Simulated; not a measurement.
# H₂O+ (doublet): inputs that go wrong at distance O1–H2 = 1.099 Å

3 inputs are run for H₂O+ (doublet) as typed; the log has to tell whether the result can be used and what must change.

The runs use an electronic-structure code, Gaussian basis; the settings change from run to run.

20 further runs of the same task are left out: 16 that didn't finish, 4 set aside as unsound or not needed.

## (1) What is computed

The geometry derives from a PBE0/def2-TZVP stationary point (not a proven minimum). One bond is set to the value named and the two fragments are kept rigid.

3 atoms, charge 1, spin multiplicity 2.

Atoms are counted from 1 here; the program's logs count them from 0.

Bond lengths: O1–H2 1.099 Å, O1–H3 1.004 Å. Angles: H2–O1–H3 109.8°.

## (2) Input 1

Input file in.yaml:

```yaml
crystal:
  periodic: [false, false, false]
  atoms:
    - {symbol: O, position_ang: [0.000000, -0.067670, 0.004357]}
    - {symbol: H, position_ang: [0.000000, 0.564454, -0.894654]}
    - {symbol: H, position_ang: [0.000000, 0.509701, 0.825497]}
basis:
  gaussian: {orbitals: cc-pVDZ}
total_charge: 1
magnetization: {spin_polarized: true, initial_magnetization: 7}
hamiltonian: {xc: hf}
output: {forces: true, orbitals: {seedname: orbitals}}
```

Started as:

```
dft run in.yaml --threads 1 --pin off --events-out ev --progress --plain --max-ram 2393MiB
```

Log:

```text
Functional definition: HF
  name "HF"
  cite "Fock, Z. Phys. 61, 126 (1930) doi:10.1007/BF01340294"
  parent pbe
  exchange = exact_x
  correlation = 0
219 factors; integrals over basis functions are off by at most 1.6e-3 eV
mean field evaluation 1: about -1991.4377 eV, gradient 2.0e1 eV
mean field evaluation 2: about -1991.4456 eV, gradient 2.0e1 eV
mean field evaluation 4: about -1993.7069 eV, gradient 1.0e0 eV
mean field evaluation 8: about -1993.7617 eV, gradient 6.9e-2 eV
mean field evaluation 16: about -1993.3206 eV, gradient 1.3e0 eV
mean field evaluation 32: about -1991.2451 eV, gradient 1.7e1 eV
mean field -1993.76167848 eV, -73.2693902641 hartree, gradient 2.1e-5 eV, S^2 15.750006; 0 other end points of the search recorded, 0 dependent functions left out
the calculation of the forces begins
reference -1993.76167848 eV, -73.2693902641 hartree; 8, 1 occupied and 16, 23 virtual orbitals, 219 factors
Total energy: -1993.76167848 eV, -73.2693902641 hartree
Atom 0 at     0.000000    -0.067670     0.004357 Å, force     0.000000   -32.140847    -7.145023 eV/Å
Atom 1 at     0.000000     0.564454    -0.894654 Å, force     0.000000    13.671313   -22.828344 eV/Å
Atom 2 at     0.000000     0.509701     0.825497 Å, force    -0.000000    18.469534    29.973367 eV/Å
Dipole moment:    -0.000000    -0.624190    -0.334617 e Å
```

It took 0.06 s on 1 thread of AMD EPYC 9B45, shared host.

What is wrong: The run converged, which proves nothing about the input. Far too many unpaired electrons are asked for. Its energy belongs to the state of multiplicity 8, not to the doublet that was meant. To mend it, set initial_magnetization to that of the wanted state.

## (3) Input 2

Input file in.yaml:

```yaml
crystal:
  periodic: [false, false, false]
  atoms:
    - {symbol: O, position_ang: [0.000000, -0.067670, 0.004357]}
    - {symbol: H, position_ang: [0.000000, 0.564454, -0.894654]}
    - {symbol: H, position_ang: [0.000000, 0.509701, 0.825497]}
basis:
  gaussian: {orbitals: cc-pVDZ}
total_charge: 1
magnetization: {spin_polarized: false, initial_magnetization: 1}
correlation: {method: fic_mrcisd_q, electrons: all, active_space: {window: {electrons: 3, orbitals: 3}, states: [{multiplicity: 2, irrep: 12, weights: [1]}]}}
```

Launched as before.

Log:

```text
Functional definition: HF
  name "HF"
  cite "Fock, Z. Phys. 61, 126 (1930) doi:10.1007/BF01340294"
  parent pbe
  exchange = exact_x
  correlation = 0
the irreps are read with x along [0.000, 1.000, 0.000], y along [0.000, 0.000, 1.000] and z along [1.000, 0.000, 0.000] of the geometry given
385 factors; integrals over basis functions are off by at most 1.6e-7 eV
mean field evaluation 1: about -2055.5615 eV, gradient 3.4e1 eV
mean field evaluation 2: about -2055.5609 eV, gradient 3.4e1 eV
mean field evaluation 4: about -2057.7327 eV, gradient 1.5e0 eV
mean field evaluation 8: about -2057.7415 eV, gradient 1.3e-4 eV
mean field -2057.74153092 eV, -75.6206064741 hartree, gradient 6.3e-7 eV, S^2 0.750000; 0 other end points of the search recorded, 0 dependent functions left out
reference -2057.74153092 eV, -75.6206064741 hartree; 5, 4 occupied and 19, 20 virtual orbitals, 385 factors
Error: the irrep 12 is not accepted for these orbitals, which take A', A'', or 1 to 2
```

Wall time 0.06 s (1 thread of AMD EPYC 9B45, shared host).

Diagnosis: The run stopped with an error. The symmetry label isn't in the molecule's group. Fix: name an irrep that the log lists.

## (4) Input 3

Input file in.yaml:

```yaml
crystal:
  periodic: [false, false, false]
  atoms:
    - {symbol: O, position_ang: [0.000000, -0.067670, 0.004357]}
    - {symbol: H, position_ang: [0.000000, 0.564454, -0.894654]}
    - {symbol: H, position_ang: [0.000000, 0.509701, 0.825497]}
basis:
  gaussian: {orbitals: cc-pVTZ-DK, point_charges: [{charge: 1.00, position_ang: [4.084, -0.004, -0.402]}]}
total_charge: 1
magnetization: {spin_polarized: false, initial_magnetization: 1}
correlation: {method: ccsd(t), electrons: outside_noble_gas, diis_vectors: 1}
accuracy: high
scf: {omitted_lower_state_checks: [cluster_reference]}
output: {forces: true}
```

The command is unchanged.

Log:

```text
Error: YAML parse error: error: line 11 column 23: unknown variant `ccsd(t)`, expected one of mp2, rpa, ccsd, ccsd_t, bccd, bccd_t, ccsdt, ccsdt_q, ccsdt_q_b, ccsdtq, fci, sc_nevpt2, fic_nevpt4_sd, fic_mrcisd_q, fic_mrcisd_q_relaxed
  --> <input>:11:23
   |
 9 | total_charge: 1
10 | magnetization: {spin_polarized: false, initial_magnetization: 1}
11 | correlation: {method: ccsd(t), electrons: outside_noble_gas, diis_vectors: 1}
   |                       ^ unknown variant `ccsd(t)`, expected one of mp2, rpa, ccsd, ccsd_t, bccd, bccd_t, ccsdt, ccsdt_q, ccsdt_q_b, ccsdtq, fci, sc_nevpt2, fic_nevpt4_sd, fic_mrcisd_q, fic_mrcisd_q_relaxed
12 | accuracy: high
13 | scf: {omitted_lower_state_checks: [cluster_reference]}
   |
```

It took 0.03 s on 1 thread of AMD EPYC 9B45, shared host.

**Diagnosis.** The run was refused. The method's name isn't one that the program knows. To mend it, name one from the list in the message.

## (5) How the runs ended

| input | level | ended | cause | time |
| --- | --- | --- | --- | --- |
| 1 | HF/cc-pVDZ | converged | far too many unpaired electrons are asked for | 0.06 s |
| 2 | MRCISD+Q(3,3)/cc-pVDZ | stopped by an error | the symmetry label isn't in the molecule's group | 0.06 s |
| 3 | 'ccsd(t)'/cc-pVTZ-DK | refused | the method's name isn't one that the program knows | 0.03 s |

1 converged, 1 stopped by an error, 1 refused. The input that converges on a wrong geometry or spin is the dangerous one: no error points at it, so geometry and ⟨S²⟩ have to be checked.
